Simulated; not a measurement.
According to LDA in a plane-wave PAW code, SnSe in the orthorhombic phase (Pnma; Se on 4c, Sn on 4c) relaxes to a = 11.334 Å, b = 4.118 Å, c = 4.312 Å. Against the elements it lies at -0.43 eV/atom, with no fitted shifts.

It is gapped at this level: 0.33 eV (indirect). Electrons at the band edge weigh 0.049, 0.13, 0.49 mₑ (principal values). The hole mass is 0.11, 0.23, 0.50 mₑ (principal values).

An equation-of-state fit gives a bulk modulus of 397 kbar. The elastic constants imply a Debye temperature near 216 K. Without the LO–TO term the highest mode at Γ lies at 181 cm⁻¹.

Measured, for comparison: gap (eV) 0.91 [compiled measured gap; temperature not stated; as given in Manish Kothakonda, Aaron D. Kaplan, Eric B. Isaacs et al., ACS Materials Au (2022), arXiv:2208.02841] against 0.33 (no spin–orbit coupling). The calculation is for a static lattice.

The cell was relaxed with LDA under the symmetry of its start; of distortions, only those at the zone centre were tested. A crystal of weakly bound layers computed without a dispersion correction: the cell and the soft elastic constants depend strongly on that. The references are the lowest solids computed at this level, not always the standard phases. Scalar-relativistic: spin–orbit coupling is off unless named, which matters more the heavier the elements.

Potentials: the later of the program's two PAW sets.
